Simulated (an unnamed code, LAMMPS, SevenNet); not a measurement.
**Ladder of methods for the elastic constant C44 of hcp Zn**

Reference value: 45.9 GPa (measured, 0 K, extrapolated to 0 K; zero-point effects included; as tabulated in Galib et al. (2023), arXiv:2209.08184).

```json
[
 {"level (code)": "COMB comb3 (LAMMPS)", "value (GPa)": "32.6", "cell (Å³/atom)": "15.27", "difference (%)": "-29"},
 {"level (code)": "SevenNet-0", "value (GPa)": "7.03", "cell (Å³/atom)": "15.47", "difference (%)": "-85"},
 {"level (code)": "LDA (unnamed code)", "value (GPa)": "45.9", "cell (Å³/atom)": "13.62", "difference (%)": "0.0"},
 {"level (code)": "PBE (unnamed code)", "value (GPa)": "32.1", "cell (Å³/atom)": "15.24", "difference (%)": "-30"},
 {"level (code)": "PBEsol (unnamed code)", "value (GPa)": "43.2", "cell (Å³/atom)": "14.22", "difference (%)": "-5.9"},
 {"level (code)": "r²SCAN (unnamed code)", "value (GPa)": "43.6", "cell (Å³/atom)": "14.47", "difference (%)": "-5.0"}
]
```

Leaving aside COMB comb3 (doubt noted below): Once the reference is moved by up to 3.3 % (a margin picked here for doubts on the reference and the settings, and for temperature and zero-point motion) and values within 1.7 % count as equal, the nearest can be LDA (0.0 %), r²SCAN (-5.0 %) or PBEsol (-5.9 %). Of all the levels compared, SevenNet-0 (-85 %) lies furthest off. Within 10 %: LDA, PBEsol, r²SCAN.

The reference isn't brought to a static lattice, while the calculations are for one, so the differences are not the levels' errors alone.  COMB comb3: the cell has another shape than the first-principles one, perhaps another minimum in the same group. Each level is taken at its own relaxed cell. Cutoffs differ between the levels. The unnamed code's density-functional and Hartree–Fock values are scalar-relativistic unless marked +SOC, with PAW data made under PBE.

Empirical potentials (COMB comb3) are fitted to chosen data: where that held the value shown, agreement is built in, and what lay outside the fit can be far off. SevenNet-0 is a machine-learned potential trained on PBE and PBE+U data, so the row to hold it against is PBE: its 7.03 GPa lies far below PBE's 32.1 GPa too, a miss of the potential and not of its training functional.

Differences are worked out from the printed values.

The unnamed code is a program for electronic structure.
